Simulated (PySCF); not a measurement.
# C4H4 (1-buten-3-yne) at PBE/cc-pVDZ

What is the energy change on altering one bond length of C4H4 (1-buten-3-yne) at PBE/cc-pVDZ? The job is set up through a Python script.

The results are computed with PySCF 2.14.0.

1 further run of the same task is left out (set aside as unsound or not needed).

**The experiment to reproduce.**

From NIST CCCBDB, for the gas: dipole moment 0.22 D.

How close the calculation comes is told below.

### 1 The structure to begin with

The species is C4H4 (8 atoms), meant as a singlet with charge 0. As SMILES, `C#CC=C`. The shape is that of a PBE0-D4/def2-TZVP optimisation.

Bond lengths: C1–C2 1.203 Å, C2–C3 1.418 Å, C3–C4 1.332 Å, C1–H5 1.064 Å, C3–H6 1.087 Å, C4–H7 1.083 Å, C4–H8 1.083 Å. Angles: C1–C2–C3 178.4°, C2–C3–C4 124.2°, C2–C1–H5 179.5°, C2–C3–H6 116.0°, C4–C3–H6 119.8°, C3–C4–H7 120.7°, C3–C4–H8 121.4°, H7–C4–H8 117.8°.

### 2 The energy at PBE/cc-pVDZ

Contents of input.py:

```python
from pyscf import gto, dft

molecule = gto.M(
    atom=[
    ('C', (-1.091410, 1.580200, -0.894340)),
    ('C', (-0.344360, 0.836000, -0.315100)),
    ('C', (0.557310, -0.009980, 0.378930)),
    ('C', (0.447630, -1.336260, 0.433930)),
    ('H', (-1.757270, 2.231190, -1.409380)),
    ('H', (1.379720, 0.485740, 0.888310)),
    ('H', (1.169620, -1.929270, 0.981270)),
    ('H', (-0.361240, -1.857610, -0.063610)),
],
    verbose=3,
    charge=0,
    spin=0,
    max_memory=1860,
    basis='cc-pvdz',
)

mf = dft.RKS(molecule)
mf.xc = 'pbe'
mf.conv_tol = 1e-10
mf.grids.level = 5
mf.kernel()
if not mf.converged:
    mf = mf.newton().run(mf.mo_coeff, mf.mo_occ)

etot = mf.e_tot
print('E(%s) = %.9f' % ('PBE', etot))
```

Launch:

```sh
$ OMP_NUM_THREADS=1 python input.py
```

The log of the run:

```text
converged SCF energy = -154.529152526831
E(PBE) = -154.529152527
```

Run time: 13 s. Hardware: 1 thread of Arm Neoverse V2, shared host; peak memory 0.38 GiB.

### 3 The distorted shape, same level

Contents of job.py:

```python
from pyscf import gto, dft

mol = gto.M(
    atom='''
C     -1.873696     2.801589    -1.544044
C     -0.461976     1.395255    -0.449439
C      1.241934    -0.203416     0.862087
C      1.034669    -2.709722     0.966022
H     -3.320759     4.216338    -2.663342
H      2.796063     0.733359     1.824676
H      2.399032    -3.830348     2.000345
H     -0.493874    -3.694930     0.025808
''',
    verbose=4,
    basis='cc-pvdz',
    spin=0,
    max_memory=1860,
    charge=0,
    unit='bohr',
)

mf = dft.RKS(mol)
mf.xc = 'pbe'
mf.grids.level = 5
mf.conv_tol = 1e-10
mf.kernel()
if not mf.converged:
    mf = mf.newton().run(mf.mo_coeff, mf.mo_occ)

energy = mf.e_tot
print('Final energy', energy)
```

Launch:

```sh
$ OMP_NUM_THREADS=1 python job.py
```

The log of the run:

```text
PySCF version 2.14.0

[... 81 lines left out ...]
converged SCF energy = -154.51775187569
Final energy -154.51775187569024
```

It took 14 s on 1 thread of Arm Neoverse V2, shared host; peak memory 0.38 GiB.

### 4 Summary of results

At PBE/cc-pVDZ:

```
                                                         quantity          value
                                        first shape: total energy  -154.52915 Eh
                                       first shape: dipole moment         0.34 D
                                         first shape: HOMO energy       -5.97 eV
                                         first shape: LUMO energy       -1.68 eV
                                       first shape: HOMO–LUMO gap        4.29 eV
                                    distorted shape: total energy  -154.51775 Eh
                                   distorted shape: dipole moment         0.17 D
                                     distorted shape: HOMO energy       -5.94 eV
                                     distorted shape: LUMO energy       -1.65 eV
                                   distorted shape: HOMO–LUMO gap        4.30 eV
energy change with the C1–H5 bond stretched from 1.064 to 1.224 Å       0.310 eV
```

What this shows: With the C1–H5 bond stretched from 1.064 to 1.224 Å the energy rises by 0.31 eV (29.9 kJ/mol). The first shape isn't relaxed at this level, so the change isn't measured from a minimum. Experiment gives 0.22 D for the dipole moment (NIST CCCBDB), so the computed value is 0.12 D (53 %) too high. Mulliken charges (distorted shape) run from -0.58 on C1 to +0.55 on C2; they depend strongly on the basis.
